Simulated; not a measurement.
In DFT-r²SCAN+D4 with PAW potentials, Ge in the diamond structure (Fd-3m) relaxes to a = 5.656 Å. Ge has 4 nearest neighbours from 2.45 Å (tetrahedral).

It is gapped at this level: 0.46 eV (direct). The valence maximum lies at Γ and the conduction minimum at Γ.

The bulk modulus is 725 kbar. The relaxed-ion elastic constants in GPa are C11 = 129, C12 = 45.7, C44 = 68.5. The elastic constants imply a Debye temperature near 377 K.

Measured, for comparison: gap (eV) 0.79 [static lattice; as given in Anna Miglio, Véronique Brousseau-Couture, Emile Godbout et al., npj Computational Materials (2020), arXiv:2011.12765] against 0.46 (no spin–orbit coupling); a (Å) 5.644 [static lattice; 0 K; as given in Daniel Mejia-Rodriguez, S. B. Trickey, Physical review. B. (2018), arXiv:1807.09216] against 5.656; B₀ (GPa) 77.3 [static lattice; 0 K; as given in arXiv:2110.11888] against 72.5. The calculation is for a static lattice.

The cell was relaxed with r²SCAN+D4 under the symmetry of its start. Scalar-relativistic: spin–orbit coupling is off unless named, which matters more the heavier the elements.

Potentials: the later of the program's two PAW sets.
